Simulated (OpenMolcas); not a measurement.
**HF/pcseg-2 run of [NH4]+ (ammonium)**

Aim: the vertical ionisation energy of [NH4]+ (ammonium) at HF/pcseg-2, from 2 runs. 

Program for the calculation: OpenMolcas 26.06.

1 further run of the same task is left out (set aside as unsound or not needed).

**What is known from experiment.**

The rotational data for the gas-phase ion belong to the deuterated isotopologue $\mathrm{NH_3D^+}$, a prolate symmetric top. Its ground-state constant is $B_0 = 131412.1315 \pm 0.013$ MHz ($1\sigma$), from millimetre-wave action spectroscopy of ions in a 4 K trap, fitted together with earlier ro-vibrational data [2]. The $J_K = 1_0$–$0_0$ frequency, equal to $2B_0 - 4D_J$, is $262817 \pm 6$ MHz ($3\sigma$), derived from infrared laser spectra, in a discharge, of the isotopologue's $\nu_4$ band, which is an N–H stretch and not the bend that carries this label in $\mathrm{NH_4^+}$ [1]. Zero-point motion places $B_0$ slightly below the equilibrium constant.

The vibrational values come from infrared spectra of ions in ices. The $\nu_4$ bend lies near 1450 cm$^{-1}$ in unphotolysed HNCO/NH$_3$ ice warmed to 120 K [4], near 1475 cm$^{-1}$ in photolysed H$_2$O/CO$_2$/NH$_3$/O$_2$ ices at 160 K [4], and near 1490 cm$^{-1}$ in ion-irradiated H$_2$O:NH$_3$:CO ice at 13 K [3]. Differences in matrix, counterion and temperature may explain the spread. A broad feature at 3000 cm$^{-1}$ in the HNCO/NH$_3$ ice is assigned to $\nu_1$, following earlier literature, and blends with overtones and combinations [4]. That stretch is infrared-inactive in the free tetrahedral ion, so the feature is a doubtful measure of its frequency.

Sources

[1] "Improved determination of the 1(0)-0(0) rotational frequency of NH3D+ from the high resolution spectrum of the v4 infrared band" (2013, arXiv:1306.3792)
[2] "Laboratory rotational ground state transitions of NH$_3$D$^+$ and CF$^+$" (2016, arXiv:1607.02369)
[3] "Radiolysis of ammonia-containing ices by energetic, heavy and highly charged ions inside dense astrophysical environments" (2009, arXiv:0910.3595)
[4] "Origin of the 6.85 micron band near young stellar objects: The ammonium ion (NH4+) revisited" (2002, arXiv:astro-ph/0212230)

The runs below aren't set against these values.

**1. The structure to begin with**

The species is [NH4]+ (5 atoms), meant as a singlet with charge +1. SMILES: `[NH4+]`. The shape is that of a GFN2-xTB optimisation.

Bond lengths: N1–H2 1.030 Å, N1–H3 1.029 Å, N1–H4 1.030 Å, N1–H5 1.030 Å. Angles: H2–N1–H3 109.5°, H2–N1–H4 109.4°, H2–N1–H5 109.5°, H3–N1–H4 109.5°, H3–N1–H5 109.4°, H4–N1–H5 109.5°.

**2. Energy and forces at HF/pcseg-2**

File geom.xyz:

```xyz
5

N      0.000080     0.000050    -0.000010
H      0.455870    -0.450720     0.805650
H     -0.977900     0.217540     0.236550
H      0.024080    -0.637350    -0.808220
H      0.497880     0.870480    -0.233970
```

File job.inp:

```
&GATEWAY
  BasLib=$CurrDir
  Coord=geom.xyz
  Basis=pcseg-2
  Group=NoSym

&SEWARD

&SCF
  Charge=1
  PrOrbitals=0

&ALASKA
```

The basis set pcseg-2 is read from a file made from the Basis Set Exchange's data (not shown).

The run is started by

```console
$ export MOLCAS_MEM=1860
$ pymolcas job.inp > job.log
```

What it wrote:

```text
--- Start Module: gateway ---
[...]
--- Stop Module: gateway /rc=_RC_ALL_IS_WELL_ ---
[...]
      Basis functions           86
[...]
--- Start Module: scf ---
[...]
       Convergence after  11 Iterations
[...]
::    Total SCF energy                                -56.5626036037
[...]
      Total spin, S                                     0.0000000000
[...]
      Total electronic charge=   10.000000
      Total            charge=    1.000000
[...]
      Dipole Moment (debye):
      Origin of the operator (angstrom)=    0.0001    0.0000   -0.0000
                   X= -3.0413E-04               Y= -2.4993E-04               Z=  1.4350E-05           Total=  3.9391E-04
      Center of Charge (angstrom)
[...]
--- Stop Module: scf /rc=_RC_ALL_IS_WELL_ ---
[...]
--- Start Module: alaska ---
[...]
 *              Molecular gradients               *
 **************************************************
  Irreducible representation: a
 ------------------------------------------------------------------------------------------
                              X                       Y                       Z
 ------------------------------------------------------------------------------------------
  N1               -5.58593430375421E-05    2.12528393361696E-05    3.26274614286904E-05
  H2                7.77786566216077E-03   -7.78808754988414E-03    1.37861098547973E-02
  H3               -1.66287620408658E-02    3.73113201654074E-03    4.02454591663759E-03
  H4                4.11036973089168E-04   -1.09751856274851E-02   -1.38190492764636E-02
  H5                8.49571874865607E-03    1.50108883214708E-02   -4.02423395641860E-03
 ------------------------------------------------------------------------------------------
--- Stop Module: alaska /rc=_RC_ALL_IS_WELL_ ---
[...]
```

Wall time 6.6 s (1 thread of Arm Neoverse V1, shared host); peak memory 0.47 GiB.

**3. Doublet [NH4]2+**

geom.xyz is that of step 2.

File job.inp:

```
&GATEWAY
  BasLib
  $CurrDir
  Coord
  geom.xyz
  Basis
  pcseg-2
  Group
  NoSym

&SEWARD

&SCF
  UHF
  Charge
  2
  Spin
  2
  PrOrbitals
  0

&ALASKA
```

The basis set pcseg-2 is read from a file made from the Basis Set Exchange's data (not shown).

The run is started by

```console
$ export MOLCAS_MEM=1860
$ pymolcas job.inp > job.log
```

What it wrote:

```text
--- Start Module: gateway ---
[...]
--- Stop Module: gateway /rc=_RC_ALL_IS_WELL_ ---
[...]
      Basis functions           86
[...]
--- Start Module: scf ---
[...]
       Convergence after  36 Iterations
[...]
::    Total SCF energy                                -55.6316476070
[...]
      Total spin, S                                     0.5045061477
[...]
      Total electronic charge=    9.000000
      Total            charge=    2.000000
[...]
      Dipole Moment (debye):
      Origin of the operator (angstrom)=    0.0001    0.0000   -0.0000
                   X=  2.1764E-01               Y= -4.9369E-01               Z= -1.1400E-04           Total=  5.3954E-01
      Center of Charge (angstrom)
[...]
--- Stop Module: scf /rc=_RC_ALL_IS_WELL_ ---
[...]
--- Start Module: alaska ---
[...]
 *              Molecular gradients               *
 **************************************************
  Irreducible representation: a
 ------------------------------------------------------------------------------------------
                              X                       Y                       Z
 ------------------------------------------------------------------------------------------
  N1                7.83634961638407E-02   -1.77577431222279E-01   -1.29729514526343E-05
  H2               -5.89131460008390E-02    9.42728448066695E-02   -5.44860234895008E-02
  H3                1.83874545728426E-02   -5.95941455655602E-03   -4.42255267740232E-03
  H4               -2.98774490335696E-02    1.06716276436219E-01    5.47208244617008E-02
  H5               -7.96035570226827E-03   -1.74522754640472E-02    4.20072465665688E-03
 ------------------------------------------------------------------------------------------
--- Stop Module: alaska /rc=_RC_ALL_IS_WELL_ ---
[...]
```

It took 14 s on 1 thread of Arm Neoverse V1, shared host; peak memory 0.47 GiB.

**4. Summary of results**

Level: HF/pcseg-2.

| quantity | value |
| --- | --- |
| singlet [NH4]+: total energy | -56.56260 Eh |
| singlet [NH4]+: HOMO energy | -27.09 eV |
| singlet [NH4]+: LUMO energy | -3.61 eV |
| singlet [NH4]+: HOMO–LUMO gap | 23.48 eV |
| singlet [NH4]+: largest force on an atom | 0.911 eV/Å |
| doublet [NH4]2+: total energy | -55.63165 Eh |
| doublet [NH4]2+: HOMO energy (highest over α and β) | -38.32 eV |
| doublet [NH4]2+: LUMO energy (lowest over α and β) | -23.80 eV |
| doublet [NH4]2+: ⟨S²⟩ | 0.759 |
| doublet [NH4]2+: largest force on an atom | 9.981 eV/Å |
| vertical ionisation energy (to the doublet dication) | 25.333 eV |

In words: The vertical ionisation energy comes to 25.33 eV (2444 kJ/mol). The largest force (singlet [NH4]+) is 0.91 eV/Å: the shape isn't a stationary point for this species at this level. −ε(HOMO) before ionisation, 27.09 eV, is 1.76 eV above this ionisation energy. Mulliken charges (doublet [NH4]2+) run from +0.28 on N1 to +0.49 on H2.
